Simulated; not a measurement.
# LiF (singlet): PBE, BLYP, r2SCAN, PBE0, B3LYP, BHLYP over a series of basis sets

Aim: see how these functionals change with the basis for LiF (singlet), beside the wave-function levels in the same sets.

The runs use an electronic-structure code, Gaussian basis; all electrons in the functionals.

The runs, in order: PBE, BLYP, r2SCAN, PBE0, B3LYP, BHLYP, at STO-3G; 6-31G; cc-pVDZ; 6-31G*; cc-pVTZ; cc-pVQZ.

20 further runs of the same task are left out: 11 for a known fault of the program, 9 set aside as unsound or not needed.

### 1 The system

The geometry is an MP2(full)/6-31G* stationary point (not a proven minimum).

2 atoms, charge 0, spin multiplicity 1.

Atoms are counted from 1 here; the program's logs count them from 0.

Bond lengths: Li1–F2 1.567 Å.

No dispersion term is added. B3LYP takes the VWN-RPA correlation.

### 2 PBE, STO-3G

The input, in.yaml:

```yaml
crystal:
  periodic: [false, false, false]
  atoms:
    - {symbol: Li, position_ang: [0.000000, 0.000000, 0.000000]}
    - {symbol: F, position_ang: [0.000000, 0.000000, 1.566620]}
basis:
  gaussian: {orbitals: STO-3G}
hamiltonian: {xc: {name: PBE}}
output: {orbitals: {seedname: orbitals}}
```

On the command line:

```
dft run in.yaml --threads 1 --pin off --events-out ev --progress --plain --max-ram 8192MiB --backend cpu
```

The program printed (excerpt; [...] marks lines left out):

```text
Functional definition: PBE
  name "PBE"
  cite "Perdew, Burke & Ernzerhof, Phys. Rev. Lett. 77, 3865 (1996) doi:10.1103/PhysRevLett.77.3865"
  parent pbe
[...]
129 factors; integrals over basis functions are off by at most 1.0e-3 eV
[...]
a density is far from that of the atoms, so the factors are made again for it
134 factors; integrals over basis functions are off by at most 2.1e-5 eV
[...]
mean field -2876.56681883 eV, -105.7118807851 hartree, gradient 5.7e-6 eV, S^2 0.000000; 0 other end points of the search recorded, 0 dependent functions left out
reference -2876.56685111 eV, -105.7118819713 hartree; 6, 6 occupied and 4, 4 virtual orbitals, 134 factors
Total energy: -2876.56685111 eV, -105.7118819713 hartree
```

Run time: 0.21 s. Hardware: 1 thread of AMD EPYC 7R13, shared host.

### 3 PBE, 6-31G

Changes to in.yaml since step 2:

```diff
@@ -6,3 +6,3 @@
 basis:
-  gaussian: {orbitals: STO-3G}
+  gaussian: {orbitals: 6-31G}
 hamiltonian: {xc: {name: PBE}}
```

Launched as before.

The program printed (excerpt; [...] marks lines left out):

```text
Functional definition: PBE
  name "PBE"
  cite "Perdew, Burke & Ernzerhof, Phys. Rev. Lett. 77, 3865 (1996) doi:10.1103/PhysRevLett.77.3865"
  parent pbe
[...]
202 factors; integrals over basis functions are off by at most 2.3e-4 eV
[...]
mean field -2919.14298088 eV, -107.2765258812 hartree, gradient 5.3e-5 eV, S^2 0.000000; 0 other end points of the search recorded, 0 dependent functions left out
reference -2919.14301752 eV, -107.2765272278 hartree; 6, 6 occupied and 12, 12 virtual orbitals, 202 factors
Total energy: -2919.14301752 eV, -107.2765272278 hartree
```

Run time: 0.24 s. Hardware: 1 thread of AMD EPYC 7R13, shared host.

### 4 PBE, cc-pVDZ

Changes to in.yaml since step 3:

```diff
@@ -6,3 +6,3 @@
 basis:
-  gaussian: {orbitals: 6-31G}
+  gaussian: {orbitals: cc-pVDZ}
 hamiltonian: {xc: {name: PBE}}
```

The command is unchanged.

The program printed (excerpt; [...] marks lines left out):

```text
Functional definition: PBE
  name "PBE"
  cite "Perdew, Burke & Ernzerhof, Phys. Rev. Lett. 77, 3865 (1996) doi:10.1103/PhysRevLett.77.3865"
  parent pbe
[...]
261 factors; their error is unknown
[...]
mean field -2919.85472312 eV, -107.3026819260 hartree, gradient 6.3e-6 eV, S^2 0.000000; 0 other end points of the search recorded, 0 dependent functions left out
reference -2919.85477283 eV, -107.3026837529 hartree; 6, 6 occupied and 22, 22 virtual orbitals, 261 factors
Total energy: -2919.85477283 eV, -107.3026837529 hartree
```

Wall time 0.28 s (1 thread of AMD EPYC 7R13, shared host).

### 5 PBE, 6-31G*

Changes to in.yaml since step 4:

```diff
@@ -6,3 +6,3 @@
 basis:
-  gaussian: {orbitals: cc-pVDZ}
+  gaussian: {orbitals: "6-31G*"}
 hamiltonian: {xc: {name: PBE}}
```

Launched as before.

The program printed (excerpt; [...] marks lines left out):

```text
Functional definition: PBE
  name "PBE"
  cite "Perdew, Burke & Ernzerhof, Phys. Rev. Lett. 77, 3865 (1996) doi:10.1103/PhysRevLett.77.3865"
  parent pbe
[...]
247 factors; their error is unknown
[...]
mean field -2919.48983392 eV, -107.2892724952 hartree, gradient 6.4e-5 eV, S^2 0.000000; 0 other end points of the search recorded, 0 dependent functions left out
reference -2919.48987138 eV, -107.2892738718 hartree; 6, 6 occupied and 24, 24 virtual orbitals, 247 factors
Total energy: -2919.48987138 eV, -107.2892738718 hartree
```

Wall time 0.24 s (1 thread of AMD EPYC 7R13, shared host).

### 6 PBE, cc-pVTZ

Changes to in.yaml since step 5:

```diff
@@ -6,3 +6,3 @@
 basis:
-  gaussian: {orbitals: "6-31G*"}
+  gaussian: {orbitals: cc-pVTZ}
 hamiltonian: {xc: {name: PBE}}
```

Same command.

The program printed (excerpt; [...] marks lines left out):

```text
Functional definition: PBE
  name "PBE"
  cite "Perdew, Burke & Ernzerhof, Phys. Rev. Lett. 77, 3865 (1996) doi:10.1103/PhysRevLett.77.3865"
  parent pbe
[...]
274 factors; their error is unknown
[...]
mean field -2920.96296512 eV, -107.3434090685 hartree, gradient 4.2e-6 eV, S^2 0.000000; 0 other end points of the search recorded, 0 dependent functions left out
reference -2920.96302774 eV, -107.3434113698 hartree; 6, 6 occupied and 54, 54 virtual orbitals, 274 factors
Total energy: -2920.96302774 eV, -107.3434113698 hartree
```

It took 0.36 s on 1 thread of AMD EPYC 7R13, shared host.

### 7 PBE, cc-pVQZ

Changes to in.yaml since step 6:

```diff
@@ -6,3 +6,3 @@
 basis:
-  gaussian: {orbitals: cc-pVTZ}
+  gaussian: {orbitals: cc-pVQZ}
 hamiltonian: {xc: {name: PBE}}
```

The command is unchanged.

The program printed (excerpt; [...] marks lines left out):

```text
Functional definition: PBE
  name "PBE"
  cite "Perdew, Burke & Ernzerhof, Phys. Rev. Lett. 77, 3865 (1996) doi:10.1103/PhysRevLett.77.3865"
  parent pbe
[...]
342 factors; their error is unknown
[...]
mean field -2921.28464437 eV, -107.3552305626 hartree, gradient 1.4e-5 eV, S^2 0.000000; 0 other end points of the search recorded, 0 dependent functions left out
reference -2921.28468294 eV, -107.3552319803 hartree; 6, 6 occupied and 104, 104 virtual orbitals, 342 factors
Total energy: -2921.28468294 eV, -107.3552319803 hartree
```

Wall time 0.86 s (1 thread of AMD EPYC 7R13, shared host).

### 8 BLYP, STO-3G

Changes to in.yaml since step 7:

```diff
@@ -6,4 +6,3 @@
 basis:
-  gaussian: {orbitals: cc-pVQZ}
-hamiltonian: {xc: {name: PBE}}
-output: {orbitals: {seedname: orbitals}}
+  gaussian: {orbitals: STO-3G}
+hamiltonian: {xc: {name: BLYP}}
```

The command is unchanged.

The program printed (excerpt; [...] marks lines left out):

```text
Functional definition: BLYP
  name "BLYP"
  cite "Becke, Phys. Rev. A 38, 3098 (1988) doi:10.1103/PhysRevA.38.3098"
  cite "Lee, Yang & Parr, Phys. Rev. B 37, 785 (1988) doi:10.1103/PhysRevB.37.785"
[...]
129 factors; integrals over basis functions are off by at most 1.0e-3 eV
[...]
a density is far from that of the atoms, so the factors are made again for it
134 factors; integrals over basis functions are off by at most 2.1e-5 eV
mean field -2879.03652885 eV, -105.8026409540 hartree, gradient 6.9e-6 eV, S^2 0.000000; 0 other end points of the search recorded, 0 dependent functions left out
reference -2879.03675885 eV, -105.8026494064 hartree; 6, 6 occupied and 4, 4 virtual orbitals, 134 factors
Total energy: -2879.03675885 eV, -105.8026494064 hartree
```

Run time: 0.24 s. Hardware: 1 thread of AMD EPYC 7R13, shared host.

### 9 BLYP, 6-31G

Changes to in.yaml since step 8:

```diff
@@ -6,3 +6,3 @@
 basis:
-  gaussian: {orbitals: STO-3G}
+  gaussian: {orbitals: 6-31G}
 hamiltonian: {xc: {name: BLYP}}
```

The command is unchanged.

The program printed (excerpt; [...] marks lines left out):

```text
Functional definition: BLYP
  name "BLYP"
  cite "Becke, Phys. Rev. A 38, 3098 (1988) doi:10.1103/PhysRevA.38.3098"
  cite "Lee, Yang & Parr, Phys. Rev. B 37, 785 (1988) doi:10.1103/PhysRevB.37.785"
[...]
202 factors; integrals over basis functions are off by at most 2.3e-4 eV
[...]
mean field -2922.17102605 eV, -107.3878044888 hartree, gradient 4.7e-5 eV, S^2 0.000000; 0 other end points of the search recorded, 0 dependent functions left out
reference -2922.17127528 eV, -107.3878136475 hartree; 6, 6 occupied and 12, 12 virtual orbitals, 202 factors
Total energy: -2922.17127528 eV, -107.3878136475 hartree
```

Wall time 0.24 s (1 thread of AMD EPYC 7R13, shared host).

### 10 BLYP, cc-pVDZ

Changes to in.yaml since step 9:

```diff
@@ -6,3 +6,3 @@
 basis:
-  gaussian: {orbitals: 6-31G}
+  gaussian: {orbitals: cc-pVDZ}
 hamiltonian: {xc: {name: BLYP}}
```

Launched as before.

The program printed (excerpt; [...] marks lines left out):

```text
Functional definition: BLYP
  name "BLYP"
  cite "Becke, Phys. Rev. A 38, 3098 (1988) doi:10.1103/PhysRevA.38.3098"
  cite "Lee, Yang & Parr, Phys. Rev. B 37, 785 (1988) doi:10.1103/PhysRevB.37.785"
[...]
261 factors; their error is unknown
[...]
mean field -2922.90124616 eV, -107.4146395828 hartree, gradient 8.1e-6 eV, S^2 0.000000; 0 other end points of the search recorded, 0 dependent functions left out
reference -2922.90153039 eV, -107.4146500280 hartree; 6, 6 occupied and 22, 22 virtual orbitals, 261 factors
Total energy: -2922.90153039 eV, -107.4146500280 hartree
```

Run time: 0.27 s. Hardware: 1 thread of AMD EPYC 7R13, shared host.

### 11 BLYP, 6-31G*

Changes to in.yaml since step 10:

```diff
@@ -6,3 +6,3 @@
 basis:
-  gaussian: {orbitals: cc-pVDZ}
+  gaussian: {orbitals: "6-31G*"}
 hamiltonian: {xc: {name: BLYP}}
```

Launched as before.

The program printed (excerpt; [...] marks lines left out):

```text
Functional definition: BLYP
  name "BLYP"
  cite "Becke, Phys. Rev. A 38, 3098 (1988) doi:10.1103/PhysRevA.38.3098"
  cite "Lee, Yang & Parr, Phys. Rev. B 37, 785 (1988) doi:10.1103/PhysRevB.37.785"
[...]
247 factors; their error is unknown
[...]
mean field -2922.52002523 eV, -107.4006299718 hartree, gradient 5.5e-5 eV, S^2 0.000000; 0 other end points of the search recorded, 0 dependent functions left out
reference -2922.52027323 eV, -107.4006390860 hartree; 6, 6 occupied and 24, 24 virtual orbitals, 247 factors
Total energy: -2922.52027323 eV, -107.4006390860 hartree
```

It took 0.27 s on 1 thread of AMD EPYC 7R13, shared host.

### 12 BLYP, cc-pVTZ

Changes to in.yaml since step 11:

```diff
@@ -6,3 +6,3 @@
 basis:
-  gaussian: {orbitals: "6-31G*"}
+  gaussian: {orbitals: cc-pVTZ}
 hamiltonian: {xc: {name: BLYP}}
```

Launched as before.

The program printed (excerpt; [...] marks lines left out):

```text
Functional definition: BLYP
  name "BLYP"
  cite "Becke, Phys. Rev. A 38, 3098 (1988) doi:10.1103/PhysRevA.38.3098"
  cite "Lee, Yang & Parr, Phys. Rev. B 37, 785 (1988) doi:10.1103/PhysRevB.37.785"
[...]
274 factors; their error is unknown
[...]
mean field -2924.07936524 eV, -107.4579346605 hartree, gradient 9.0e-5 eV, S^2 0.000000; 0 other end points of the search recorded, 0 dependent functions left out
reference -2924.07968364 eV, -107.4579463614 hartree; 6, 6 occupied and 54, 54 virtual orbitals, 274 factors
Total energy: -2924.07968364 eV, -107.4579463614 hartree
```

It took 0.58 s on 1 thread of AMD EPYC 7R13, shared host.

### 13 BLYP, cc-pVQZ

Changes to in.yaml since step 12:

```diff
@@ -6,3 +6,3 @@
 basis:
-  gaussian: {orbitals: cc-pVTZ}
+  gaussian: {orbitals: cc-pVQZ}
 hamiltonian: {xc: {name: BLYP}}
```

Same command.

The program printed (excerpt; [...] marks lines left out):

```text
Functional definition: BLYP
  name "BLYP"
  cite "Becke, Phys. Rev. A 38, 3098 (1988) doi:10.1103/PhysRevA.38.3098"
  cite "Lee, Yang & Parr, Phys. Rev. B 37, 785 (1988) doi:10.1103/PhysRevB.37.785"
[...]
342 factors; their error is unknown
[...]
mean field -2924.40155539 eV, -107.4697749302 hartree, gradient 6.7e-5 eV, S^2 0.000000; 0 other end points of the search recorded, 0 dependent functions left out
reference -2924.40181041 eV, -107.4697843020 hartree; 6, 6 occupied and 104, 104 virtual orbitals, 342 factors
Total energy: -2924.40181041 eV, -107.4697843020 hartree
```

It took 1.1 s on 1 thread of AMD EPYC 7R13, shared host.

### 14 r2SCAN, STO-3G

Changes to in.yaml since step 13:

```diff
@@ -6,3 +6,3 @@
 basis:
-  gaussian: {orbitals: cc-pVQZ}
-hamiltonian: {xc: {name: BLYP}}
+  gaussian: {orbitals: STO-3G}
+hamiltonian: {xc: {name: r2SCAN}}
```

Same command.

The program printed (excerpt; [...] marks lines left out):

```text
Functional definition: r2SCAN
  name "r2SCAN"
  cite "Furness, Kaplan, Ning, Perdew & Sun, J. Phys. Chem. Lett. 11, 8208 (2020) doi:10.1021/acs.jpclett.0c02405"
  cite "Furness, Kaplan, Ning, Perdew & Sun, J. Phys. Chem. Lett. 11, 9248 (2020) doi:10.1021/acs.jpclett.0c03077"
  parent r2scan
[...]
129 factors; integrals over basis functions are off by at most 1.0e-3 eV
[...]
a density is far from that of the atoms, so the factors are made again for it
134 factors; integrals over basis functions are off by at most 2.1e-5 eV
mean field -2878.71097244 eV, -105.7906769769 hartree, gradient 6.6e-6 eV, S^2 0.000000; 0 other end points of the search recorded, 0 dependent functions left out
reference -2878.71098320 eV, -105.7906773722 hartree; 6, 6 occupied and 4, 4 virtual orbitals, 134 factors
Total energy: -2878.71098320 eV, -105.7906773722 hartree
```

Wall time 0.48 s (1 thread of AMD EPYC 7R13, shared host).

### 15 r2SCAN, 6-31G

Changes to in.yaml since step 14:

```diff
@@ -6,3 +6,3 @@
 basis:
-  gaussian: {orbitals: STO-3G}
+  gaussian: {orbitals: 6-31G}
 hamiltonian: {xc: {name: r2SCAN}}
```

Launched as before.

The program printed (excerpt; [...] marks lines left out):

```text
Functional definition: r2SCAN
  name "r2SCAN"
  cite "Furness, Kaplan, Ning, Perdew & Sun, J. Phys. Chem. Lett. 11, 8208 (2020) doi:10.1021/acs.jpclett.0c02405"
  cite "Furness, Kaplan, Ning, Perdew & Sun, J. Phys. Chem. Lett. 11, 9248 (2020) doi:10.1021/acs.jpclett.0c03077"
  parent r2scan
[...]
202 factors; integrals over basis functions are off by at most 2.3e-4 eV
[...]
mean field -2921.09787009 eV, -107.3483667346 hartree, gradient 5.0e-5 eV, S^2 0.000000; 0 other end points of the search recorded, 0 dependent functions left out
reference -2921.09788367 eV, -107.3483672335 hartree; 6, 6 occupied and 12, 12 virtual orbitals, 202 factors
Total energy: -2921.09788367 eV, -107.3483672335 hartree
```

Wall time 0.46 s (1 thread of AMD EPYC 7R13, shared host).

### 16 r2SCAN, cc-pVDZ

Changes to in.yaml since step 15:

```diff
@@ -6,3 +6,3 @@
 basis:
-  gaussian: {orbitals: 6-31G}
+  gaussian: {orbitals: cc-pVDZ}
 hamiltonian: {xc: {name: r2SCAN}}
```

Same command.

The program printed (excerpt; [...] marks lines left out):

```text
Functional definition: r2SCAN
  name "r2SCAN"
  cite "Furness, Kaplan, Ning, Perdew & Sun, J. Phys. Chem. Lett. 11, 8208 (2020) doi:10.1021/acs.jpclett.0c02405"
  cite "Furness, Kaplan, Ning, Perdew & Sun, J. Phys. Chem. Lett. 11, 9248 (2020) doi:10.1021/acs.jpclett.0c03077"
  parent r2scan
[...]
261 factors; their error is unknown
[...]
mean field -2921.82514802 eV, -107.3750937055 hartree, gradient 1.9e-5 eV, S^2 0.000000; 0 other end points of the search recorded, 0 dependent functions left out
reference -2921.82516956 eV, -107.3750944972 hartree; 6, 6 occupied and 22, 22 virtual orbitals, 261 factors
Total energy: -2921.82516956 eV, -107.3750944972 hartree
```

Wall time 0.55 s (1 thread of AMD EPYC 7R13, shared host).

### 17 r2SCAN, 6-31G*

Changes to in.yaml since step 16:

```diff
@@ -6,3 +6,3 @@
 basis:
-  gaussian: {orbitals: cc-pVDZ}
+  gaussian: {orbitals: "6-31G*"}
 hamiltonian: {xc: {name: r2SCAN}}
```

Launched as before.

The program printed (excerpt; [...] marks lines left out):

```text
Functional definition: r2SCAN
  name "r2SCAN"
  cite "Furness, Kaplan, Ning, Perdew & Sun, J. Phys. Chem. Lett. 11, 8208 (2020) doi:10.1021/acs.jpclett.0c02405"
  cite "Furness, Kaplan, Ning, Perdew & Sun, J. Phys. Chem. Lett. 11, 9248 (2020) doi:10.1021/acs.jpclett.0c03077"
  parent r2scan
[...]
247 factors; their error is unknown
[...]
mean field -2921.45492628 eV, -107.3614883074 hartree, gradient 6.5e-5 eV, S^2 0.000000; 0 other end points of the search recorded, 0 dependent functions left out
reference -2921.45494038 eV, -107.3614888256 hartree; 6, 6 occupied and 24, 24 virtual orbitals, 247 factors
Total energy: -2921.45494038 eV, -107.3614888256 hartree
```

Wall time 0.55 s (1 thread of AMD EPYC 7R13, shared host).

### 18 r2SCAN, cc-pVTZ

Changes to in.yaml since step 17:

```diff
@@ -6,3 +6,4 @@
 basis:
-  gaussian: {orbitals: "6-31G*"}
+  gaussian: {orbitals: cc-pVTZ}
 hamiltonian: {xc: {name: r2SCAN}}
+output: {forces: true}
```

Same command.

The program printed (excerpt; [...] marks lines left out):

```text
Functional definition: r2SCAN
  name "r2SCAN"
  cite "Furness, Kaplan, Ning, Perdew & Sun, J. Phys. Chem. Lett. 11, 8208 (2020) doi:10.1021/acs.jpclett.0c02405"
  cite "Furness, Kaplan, Ning, Perdew & Sun, J. Phys. Chem. Lett. 11, 9248 (2020) doi:10.1021/acs.jpclett.0c03077"
  parent r2scan
[...]
274 factors; their error is unknown
[...]
mean field -2922.88691003 eV, -107.4141127398 hartree, gradient 1.3e-5 eV, S^2 0.000000; 0 other end points of the search recorded, 0 dependent functions left out
[...]
reference -2922.88693440 eV, -107.4141136352 hartree; 6, 6 occupied and 54, 54 virtual orbitals, 274 factors
Total energy: -2922.88693440 eV, -107.4141136352 hartree
Atom 0 at     0.000000     0.000000     0.000000 Å, force     0.000000    -0.000000    -0.255778 eV/Å
Atom 1 at     0.000000     0.000000     1.566620 Å, force    -0.000000     0.000000     0.255778 eV/Å
Dipole moment:     0.000000    -0.000000    -1.284464 e Å
```

Wall time 0.82 s (1 thread of AMD EPYC 7R13, shared host).

### 19 r2SCAN, cc-pVQZ

Changes to in.yaml since step 18:

```diff
@@ -6,4 +6,3 @@
 basis:
-  gaussian: {orbitals: cc-pVTZ}
+  gaussian: {orbitals: cc-pVQZ}
 hamiltonian: {xc: {name: r2SCAN}}
-output: {forces: true}
```

Same command.

The program printed (excerpt; [...] marks lines left out):

```text
Functional definition: r2SCAN
  name "r2SCAN"
  cite "Furness, Kaplan, Ning, Perdew & Sun, J. Phys. Chem. Lett. 11, 8208 (2020) doi:10.1021/acs.jpclett.0c02405"
  cite "Furness, Kaplan, Ning, Perdew & Sun, J. Phys. Chem. Lett. 11, 9248 (2020) doi:10.1021/acs.jpclett.0c03077"
  parent r2scan
[...]
342 factors; their error is unknown
[...]
mean field -2923.17735040 eV, -107.4247862265 hartree, gradient 7.3e-5 eV, S^2 0.000000; 0 other end points of the search recorded, 0 dependent functions left out
reference -2923.17736338 eV, -107.4247867034 hartree; 6, 6 occupied and 104, 104 virtual orbitals, 342 factors
Total energy: -2923.17736338 eV, -107.4247867034 hartree
```

Run time: 1.4 s. Hardware: 1 thread of AMD EPYC 7R13, shared host.

### 20 PBE0, STO-3G

Changes to in.yaml since step 19:

```diff
@@ -6,3 +6,4 @@
 basis:
-  gaussian: {orbitals: cc-pVQZ}
-hamiltonian: {xc: {name: r2SCAN}}
+  gaussian: {orbitals: STO-3G}
+hamiltonian: {xc: {name: PBE0}}
+output: {orbitals: {seedname: orbitals}}
```

Same command.

The program printed (excerpt; [...] marks lines left out):

```text
Functional definition: PBE0
  name "PBE0"
  cite "Adamo & Barone, J. Chem. Phys. 110, 6158 (1999) doi:10.1063/1.478522"
  cite "Perdew, Burke & Ernzerhof, Phys. Rev. Lett. 77, 3865 (1996) doi:10.1103/PhysRevLett.77.3865"
  parent pbe
[...]
129 factors; integrals over basis functions are off by at most 1.0e-3 eV
[...]
a density is far from that of the atoms, so the factors are made again for it
134 factors; integrals over basis functions are off by at most 2.1e-5 eV
mean field -2876.78701722 eV, -105.7199729265 hartree, gradient 8.4e-6 eV, S^2 0.000000; 0 other end points of the search recorded, 0 dependent functions left out
reference -2876.78704170 eV, -105.7199738261 hartree; 6, 6 occupied and 4, 4 virtual orbitals, 134 factors
Total energy: -2876.78704170 eV, -105.7199738261 hartree
```

Wall time 0.21 s (1 thread of AMD EPYC 7R13, shared host).

### 21 PBE0, 6-31G

Changes to in.yaml since step 20:

```diff
@@ -6,3 +6,3 @@
 basis:
-  gaussian: {orbitals: STO-3G}
+  gaussian: {orbitals: 6-31G}
 hamiltonian: {xc: {name: PBE0}}
```

The command is unchanged.

The program printed (excerpt; [...] marks lines left out):

```text
Functional definition: PBE0
  name "PBE0"
  cite "Adamo & Barone, J. Chem. Phys. 110, 6158 (1999) doi:10.1063/1.478522"
  cite "Perdew, Burke & Ernzerhof, Phys. Rev. Lett. 77, 3865 (1996) doi:10.1103/PhysRevLett.77.3865"
  parent pbe
[...]
202 factors; integrals over basis functions are off by at most 2.3e-4 eV
[...]
mean field -2919.23706700 eV, -107.2799834825 hartree, gradient 3.2e-5 eV, S^2 0.000000; 0 other end points of the search recorded, 0 dependent functions left out
reference -2919.23709621 eV, -107.2799845557 hartree; 6, 6 occupied and 12, 12 virtual orbitals, 202 factors
Total energy: -2919.23709621 eV, -107.2799845557 hartree
```

Run time: 0.24 s. Hardware: 1 thread of AMD EPYC 7R13, shared host.

### 22 PBE0, cc-pVDZ

Changes to in.yaml since step 21:

```diff
@@ -6,3 +6,3 @@
 basis:
-  gaussian: {orbitals: 6-31G}
+  gaussian: {orbitals: cc-pVDZ}
 hamiltonian: {xc: {name: PBE0}}
```

Same command.

The program printed (excerpt; [...] marks lines left out):

```text
Functional definition: PBE0
  name "PBE0"
  cite "Adamo & Barone, J. Chem. Phys. 110, 6158 (1999) doi:10.1063/1.478522"
  cite "Perdew, Burke & Ernzerhof, Phys. Rev. Lett. 77, 3865 (1996) doi:10.1103/PhysRevLett.77.3865"
  parent pbe
[...]
261 factors; their error is unknown
[...]
mean field -2919.94489336 eV, -107.3059956211 hartree, gradient 2.7e-5 eV, S^2 0.000000; 0 other end points of the search recorded, 0 dependent functions left out
reference -2919.94493596 eV, -107.3059971867 hartree; 6, 6 occupied and 22, 22 virtual orbitals, 261 factors
Total energy: -2919.94493596 eV, -107.3059971867 hartree
```

Run time: 0.25 s. Hardware: 1 thread of AMD EPYC 7R13, shared host.

### 23 PBE0, 6-31G*

Changes to in.yaml since step 22:

```diff
@@ -6,3 +6,3 @@
 basis:
-  gaussian: {orbitals: cc-pVDZ}
+  gaussian: {orbitals: "6-31G*"}
 hamiltonian: {xc: {name: PBE0}}
```

Launched as before.

The program printed (excerpt; [...] marks lines left out):

```text
Functional definition: PBE0
  name "PBE0"
  cite "Adamo & Barone, J. Chem. Phys. 110, 6158 (1999) doi:10.1063/1.478522"
  cite "Perdew, Burke & Ernzerhof, Phys. Rev. Lett. 77, 3865 (1996) doi:10.1103/PhysRevLett.77.3865"
  parent pbe
[...]
247 factors; their error is unknown
[...]
mean field -2919.59463621 eV, -107.2931239082 hartree, gradient 4.8e-5 eV, S^2 0.000000; 0 other end points of the search recorded, 0 dependent functions left out
reference -2919.59466616 eV, -107.2931250089 hartree; 6, 6 occupied and 24, 24 virtual orbitals, 247 factors
Total energy: -2919.59466616 eV, -107.2931250089 hartree
```

Run time: 0.24 s. Hardware: 1 thread of AMD EPYC 7R13, shared host.

(Continued in part 2 of 2.)
